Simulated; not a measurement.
# AlMgH (singlet): correlated methods under varied settings at angle Mg2–Al1–H3 = 64.9°, part 2 of 2

Gaussian basis; the settings change from run to run. Earlier steps stand in the parts before.

### 8 MP2 on UHF/6-31G

The input, in.yaml:

```yaml
crystal:
  periodic: [false, false, false]
  atoms:
    - {symbol: Al, position_ang: [0.000000, -0.056293, 1.357502]}
    - {symbol: Mg, position_ang: [0.000000, 0.000499, -1.534727]}
    - {symbol: H, position_ang: [0.000000, 1.494872, 0.668724]}
basis:
  gaussian: {orbitals: 6-31G}
magnetization: {spin_polarized: true, initial_magnetization: 0}
correlation: {method: mp2, electrons: outside_noble_gas}
```

Run with:

```bash
$ dft run in.yaml --threads 1 --pin off --events-out ev --progress --plain --max-ram 2393MiB
```

What it wrote:

```text
Functional definition: HF
  name "HF"
  cite "Fock, Z. Phys. 61, 126 (1930) doi:10.1007/BF01340294"
  parent pbe
  exchange = exact_x
  correlation = 0
302 factors; integrals over basis functions are off by at most 1.7e-4 eV
mean field evaluation 1: about -12027.5688 eV, gradient 3.6e0 eV
mean field evaluation 2: about -12027.5730 eV, gradient 3.6e0 eV
mean field evaluation 4: about -12027.7697 eV, gradient 2.2e-1 eV
mean field evaluation 8: about -12027.7708 eV, gradient 1.5e-4 eV
mean field evaluation 16: about -12027.7688 eV, gradient 1.9e-1 eV
mean field evaluation 32: about -12027.7728 eV, gradient 1.4e-2 eV
mean field evaluation 64: about -12027.8378 eV, gradient 2.1e-6 eV
mean field -12027.83784225 eV, -442.0148879413 hartree, gradient 2.1e-6 eV, S^2 0.408482; 8 other end points of the search recorded, 0 dependent functions left out
10 core orbitals not correlated: weight in the atoms' cores, before any rotation towards them, 1.000 or more for the frozen orbitals, at most 0.000 for the correlated occupied ones
reference -12027.83784225 eV, -442.0148879413 hartree; 3, 3 occupied and 15, 15 virtual orbitals, 302 factors
second order -1.22083797 eV of doubles, -0.00000000 eV of singles
Total energy: -12029.05868021 eV, -442.0597529090 hartree
```

It took 0.42 s on 1 thread of Arm Neoverse V1, shared host.

From the report: ⟨S²⟩ of the determinant 0.408 (pure singlet: 0.00).

### 9 CCSDT on RHF/pcseg-2

The input, in.yaml:

```yaml
crystal:
  periodic: [false, false, false]
  atoms:
    - {symbol: Al, position_ang: [0.000000, -0.056293, 1.357502]}
    - {symbol: Mg, position_ang: [0.000000, 0.000499, -1.534727]}
    - {symbol: H, position_ang: [0.000000, 1.494872, 0.668724]}
basis:
  gaussian: {orbitals: pcseg-2}
magnetization: {spin_polarized: false}
correlation: {method: ccsdt, electrons: outside_noble_gas}
scf: {omitted_lower_state_checks: [cluster_reference]}
```

Same command.

What it wrote:

```text
Functional definition: HF
  name "HF"
  cite "Fock, Z. Phys. 61, 126 (1930) doi:10.1007/BF01340294"
  parent pbe
  exchange = exact_x
  correlation = 0
these checks for a lower state are left out or cut short: cluster_reference
905 factors; integrals over basis functions are off by at most 2.5e-7 eV
mean field evaluation 1: about -12028.4468 eV, gradient 7.2e0 eV
mean field evaluation 2: about -12028.4527 eV, gradient 7.2e0 eV
mean field evaluation 4: about -12028.7924 eV, gradient 5.8e-1 eV
mean field evaluation 8: about -12028.7960 eV, gradient 1.4e-3 eV
mean field -12028.79596942 eV, -442.0500984654 hartree, gradient 1.3e-6 eV, S^2 0.000000; 0 other end points of the search recorded, 0 dependent functions left out; unrestricted orbitals would lower it
10 core orbitals not correlated: weight in the atoms' cores, before any rotation towards them, 1.000 or more for the frozen orbitals, at most 0.000 for the correlated occupied ones
reference -12028.79596942 eV, -442.0500984654 hartree; 3, 3 occupied and 54, 54 virtual orbitals, 905 factors
second order -2.44279933 eV of doubles, -0.00000000 eV of singles
cycle   1  -2.91911771 eV  change   -4.8e-1 eV  update   9.4e-2
cycle   2  -3.26773016 eV  change   -3.5e-1 eV  update   4.6e-2
cycle   3  -3.32311164 eV  change   -5.5e-2 eV  update   1.8e-2
cycle   4  -3.32609525 eV  change   -3.0e-3 eV  update   7.3e-3
cycle   5  -3.32862000 eV  change   -2.5e-3 eV  update   3.2e-3
cycle   6  -3.32740678 eV  change    1.2e-3 eV  update   1.7e-3
cycle   7  -3.32725149 eV  change    1.6e-4 eV  update   7.1e-4
cycle   8  -3.32779705 eV  change   -5.5e-4 eV  update   3.1e-4
cycle   9  -3.32776547 eV  change    3.2e-5 eV  update   1.3e-4
cycle  10  -3.32763305 eV  change    1.3e-4 eV  update   6.2e-5
cycle  11  -3.32765612 eV  change   -2.3e-5 eV  update   2.9e-5
cycle  12  -3.32766791 eV  change   -1.2e-5 eV  update   1.4e-5
cycle  13  -3.32768360 eV  change   -1.6e-5 eV  update   5.9e-6
cycle  14  -3.32768018 eV  change    3.4e-6 eV  update   2.4e-6
cycle  15  -3.32767819 eV  change    2.0e-6 eV  update   1.0e-6
cycle  16  -3.32767811 eV  change    7.5e-8 eV  update   4.4e-7
Total energy: -12032.12364753 eV, -442.1723883804 hartree
Checks for a lower state left out: cluster_reference
```

Run time: 6.5 s. Hardware: 1 thread of Arm Neoverse V1, shared host.

From the report: correlation -3.3277 eV; T1 0.019; largest double amplitude 0.17.

### 10 MRCISD+Q(2,2)/6-31G

The input, in.yaml:

```yaml
crystal:
  periodic: [false, false, false]
  atoms:
    - {symbol: Al, position_ang: [0.000000, -0.056293, 1.357502]}
    - {symbol: Mg, position_ang: [0.000000, 0.000499, -1.534727]}
    - {symbol: H, position_ang: [0.000000, 1.494872, 0.668724]}
basis:
  gaussian: {orbitals: 6-31G}
correlation: {method: fic_mrcisd_q, electrons: all, active_space: {window: {electrons: 2, orbitals: 2}}}
```

Same command.

What it wrote:

```text
Functional definition: HF
  name "HF"
  cite "Fock, Z. Phys. 61, 126 (1930) doi:10.1007/BF01340294"
  parent pbe
  exchange = exact_x
  correlation = 0
302 factors; integrals over basis functions are off by at most 1.7e-4 eV
mean field evaluation 1: about -12027.5688 eV, gradient 5.0e0 eV
mean field evaluation 2: about -12027.5730 eV, gradient 5.0e0 eV
mean field evaluation 4: about -12027.7697 eV, gradient 3.1e-1 eV
mean field evaluation 8: about -12027.7708 eV, gradient 1.3e-4 eV
mean field evaluation 16: about -12022.2559 eV, gradient 3.6e-1 eV
mean field evaluation 32: about -12018.5175 eV, gradient 6.0e0 eV
mean field -12027.77083207 eV, -442.0124253626 hartree, gradient 2.0e-6 eV, S^2 0.000000; 3 other end points of the search recorded, 0 dependent functions left out; unrestricted orbitals would lower it
reference -12027.77083207 eV, -442.0124253626 hartree; 13, 13 occupied and 15, 15 virtual orbitals, 302 factors
state -12028.17782869 eV, -442.0273822125 hartree
contracted CI cycle   1: correlation 0.00000000 eV, 0.0000000000 hartree, residual 7.87e0 eV
contracted CI cycle   2: correlation -1.75726365 eV, -0.0645782481 hartree, residual 2.77e0 eV
contracted CI cycle   3: correlation -1.90045324 eV, -0.0698403684 hartree, residual 8.31e-1 eV
contracted CI cycle   4: correlation -1.91917426 eV, -0.0705283534 hartree, residual 3.78e-1 eV
contracted CI cycle   5: correlation -1.92279556 eV, -0.0706614335 hartree, residual 1.71e-1 eV
contracted CI cycle   6: correlation -1.92375078 eV, -0.0706965371 hartree, residual 7.09e-2 eV
contracted CI cycle   7: correlation -1.92392082 eV, -0.0707027859 hartree, residual 3.74e-2 eV
contracted CI cycle   8: correlation -1.92396316 eV, -0.0707043420 hartree, residual 1.82e-2 eV
contracted CI cycle   9: correlation -1.92397322 eV, -0.0707047116 hartree, residual 9.07e-3 eV
contracted CI cycle  10: correlation -1.92397537 eV, -0.0707047906 hartree, residual 3.97e-3 eV
contracted CI cycle  11: correlation -1.92397586 eV, -0.0707048088 hartree, residual 1.95e-3 eV
state -12028.17782869 eV, -442.0273822125 hartree; corrected -12030.34314912 eV, -442.1069562708 hartree
state -12028.15346659 eV, -442.0264869218 hartree
contracted CI cycle   1: correlation 0.00000000 eV, 0.0000000000 hartree, residual 8.55e0 eV
contracted CI cycle   2: correlation -1.77736149 eV, -0.0653168300 hartree, residual 2.52e0 eV
contracted CI cycle   3: correlation -1.91190233 eV, -0.0702611147 hartree, residual 8.18e-1 eV
contracted CI cycle   4: correlation -1.92796533 eV, -0.0708514190 hartree, residual 2.15e-1 eV
contracted CI cycle   5: correlation -1.92956905 eV, -0.0709103548 hartree, residual 8.22e-2 eV
contracted CI cycle   6: correlation -1.92980117 eV, -0.0709188848 hartree, residual 3.45e-2 eV
contracted CI cycle   7: correlation -1.92984947 eV, -0.0709206599 hartree, residual 1.57e-2 eV
contracted CI cycle   8: correlation -1.92985861 eV, -0.0709209960 hartree, residual 7.43e-3 eV
contracted CI cycle   9: correlation -1.92986037 eV, -0.0709210606 hartree, residual 2.93e-3 eV
contracted CI cycle  10: correlation -1.92986063 eV, -0.0709210701 hartree, residual 1.08e-3 eV
state -12028.15346659 eV, -442.0264869218 hartree; corrected -12030.27771526 eV, -442.1045516206 hartree
state -12028.17782869 eV, -442.0273822125 hartree; corrected -12030.34314912 eV, -442.1069562708 hartree
state -12028.10485318 eV, -442.0247004119 hartree
contracted CI cycle   1: correlation 0.00000000 eV, 0.0000000000 hartree, residual 8.50e0 eV
contracted CI cycle   2: correlation -1.81132722 eV, -0.0665650475 hartree, residual 2.67e0 eV
contracted CI cycle   3: correlation -1.95323216 eV, -0.0717799578 hartree, residual 9.00e-1 eV
contracted CI cycle   4: correlation -1.97459490 eV, -0.0725650242 hartree, residual 2.91e-1 eV
contracted CI cycle   5: correlation -1.97842131 eV, -0.0727056423 hartree, residual 1.55e-1 eV
contracted CI cycle   6: correlation -1.97926203 eV, -0.0727365382 hartree, residual 6.97e-2 eV
contracted CI cycle   7: correlation -1.97943300 eV, -0.0727428210 hartree, residual 2.90e-2 eV
contracted CI cycle   8: correlation -1.97946305 eV, -0.0727439255 hartree, residual 1.33e-2 eV
contracted CI cycle   9: correlation -1.97946915 eV, -0.0727441496 hartree, residual 5.84e-3 eV
contracted CI cycle  10: correlation -1.97947027 eV, -0.0727441908 hartree, residual 2.45e-3 eV
contracted CI cycle  11: correlation -1.97947045 eV, -0.0727441974 hartree, residual 9.65e-4 eV
state -12028.10485318 eV, -442.0247004119 hartree; corrected -12030.31052824 eV, -442.1057574755 hartree
state -12028.17782869 eV, -442.0273822125 hartree; corrected -12030.34314912 eV, -442.1069562708 hartree
2 active orbitals were swapped for others, from the solution at -12028.15346359 eV, -442.0264868117 hartree to that at -12028.17782578 eV, -442.0273821058 hartree; typed "places" are swapped only where nearly empty or full, and so, without "given_window_search", are "orbital_numbers", "shells" and a window whose orbitals a file names under [Active]
Total energy: -12030.34314912 eV, -442.1069562708 hartree
```

It took 1.3 s on 1 thread of Arm Neoverse V1, shared host.

From the report: 4 determinants; active occupations 1.97, 0.03.

### 11 All runs side by side

Where basis and cores are those of an earlier FCI/6-31G run (-12030.0868 eV), and the state is the same kind, the miss against it is given. † marks a result that the program doubts.

```csv
level,correlated,functions,energy (eV),from FCI (meV),time
BCCD/6-31G (on B3LYP orbitals),all,28,-12030.1889,,2 s
MP2 on RHF/6-31++G**,outside noble gas,52,-12030.4514,,0.6 s
"CASCI(2,3)/6-31G (mean of several states)",,28,-12024.5495,,0.36 s
"NEVPT2(2,4)/def2-mTZVP",valence,39,-12032.6360,,0.57 s
"NEVPT2(8,5)/6-31G †",all,28,-12029.2993,,1.1 s
CCSDT on UHF/def2-mTZVP,outside noble gas,39,-12031.2770,,3.1 s
MP2 on UHF/6-31G,outside noble gas,28,-12029.0587,1028.1,0.42 s
CCSDT on RHF/pcseg-2,outside noble gas,67,-12032.1236,,6.5 s
"MRCISD+Q(2,2)/6-31G",all,28,-12030.3431,,1.3 s
```

### 12 Results

This closing draws on all 2 parts.

| quantity | value |
| --- | --- |
| runs | 9 |
| quickest | CASCI(2,3)/6-31G (mean of several states), 0.36 s |
| slowest | CCSDT on RHF/pcseg-2, 6.5 s |

Total energies in different bases, with other cores or another treatment of relativity can't be set against each other. CCSDT on RHF/pcseg-2 took 18 times as long as CASCI(2,3)/6-31G (mean of several states); the jobs differ in more than the method.
